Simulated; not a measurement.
InSb:
```cif
data_In4Sb4
_chemical_formula_sum 'Sb4 In4'
_space_group_name_H-M_alt 'F-43m'
_space_group_IT_number 216
_space_group_name_Hall 'F -4 2 3'
_cell_length_a 6.63505
_cell_length_b 6.63505
_cell_length_c 6.63505
_cell_angle_alpha 90.000
_cell_angle_beta 90.000
_cell_angle_gamma 90.000
loop_
_atom_site_label
_atom_site_type_symbol
_atom_site_symmetry_multiplicity
_atom_site_Wyckoff_symbol
_atom_site_fract_x
_atom_site_fract_y
_atom_site_fract_z
_atom_site_occupancy
Sb1 Sb 4 c 0.25000 0.25000 0.25000 1
In1 In 4 a 0.00000 0.00000 0.00000 1
```
(The calculation used a cell of 2 atoms; values per cell refer to that cell.)

Relaxed with PBE.

Question: Which orbitals make up the states near the Fermi level in plane-wave PAW PBE?

Answer: Within 0.5 eV of the Fermi level: Sb 5p 77 %, In 5p 19 %. Projections are on Löwdin-orthogonalised atomic valence shells; empty p or d shells of many metals are not among them.

Question: Tabulate the density of states.

Answer: States/eV per cell of 2 atoms, in 0.25 eV bins, energy from the Fermi level.

```csv
E (eV),total,Sb 5p,In 5p,In 5s
-7.85,0.00,0.00,0.00,0.00
-7.60,0.00,0.00,0.00,0.00
-7.35,0.00,0.00,0.00,0.00
-7.10,0.00,0.00,0.00,0.00
-6.85,0.00,0.00,0.00,0.00
-6.60,0.00,0.00,0.00,0.00
-6.35,0.00,0.00,0.00,0.00
-6.10,0.00,0.00,0.00,0.00
-5.85,0.00,0.00,0.00,0.00
-5.60,0.79,0.32,0.01,0.46
-5.35,2.39,0.94,0.13,1.21
-5.10,1.37,0.54,0.11,0.62
-4.85,0.82,0.32,0.06,0.35
-4.60,0.59,0.23,0.05,0.24
-4.35,0.44,0.17,0.04,0.18
-4.10,0.35,0.14,0.03,0.13
-3.85,0.28,0.11,0.02,0.10
-3.60,0.23,0.09,0.02,0.08
-3.35,0.18,0.07,0.01,0.06
-3.10,0.15,0.06,0.01,0.05
-2.85,0.78,0.42,0.27,0.05
-2.60,1.82,1.04,0.67,0.06
-2.35,1.53,0.88,0.55,0.06
-2.10,1.96,1.17,0.69,0.06
-1.85,2.14,1.32,0.72,0.05
-1.60,2.00,1.28,0.65,0.04
-1.35,1.89,1.25,0.57,0.03
-1.10,1.79,1.23,0.51,0.02
-0.85,1.27,0.91,0.33,0.01
-0.60,0.71,0.53,0.16,0.01
-0.35,0.41,0.32,0.08,0.00
-0.10,0.11,0.09,0.02,0.00
0.15,0.00,0.00,0.00,0.00
0.40,0.02,0.01,0.00,0.01
0.65,0.17,0.05,0.04,0.05
0.90,0.40,0.13,0.09,0.12
1.15,0.52,0.18,0.11,0.15
1.40,0.99,0.35,0.22,0.26
1.65,2.05,0.73,0.53,0.49
1.90,2.15,0.75,0.58,0.49
2.15,1.22,0.43,0.32,0.26
2.40,1.11,0.31,0.41,0.17
2.65,0.94,0.22,0.43,0.12
2.90,0.97,0.22,0.51,0.09
3.15,1.03,0.21,0.62,0.06
3.40,1.64,0.36,0.98,0.06
3.65,2.40,0.56,1.35,0.08
3.90,1.47,0.37,0.82,0.06
4.15,1.51,0.40,0.79,0.05
4.40,2.19,0.56,1.04,0.05
4.65,1.91,0.47,0.88,0.05
4.90,1.46,0.35,0.67,0.03
```

Symmetry was held in the PBE relaxation. The measured gap is 0.26 eV (E0, Γ; static lattice; as given in arXiv:2302.06325), which this level misses. Spin–orbit coupling is left out wherever it is not named.

Potentials: the later of the program's two PAW sets.
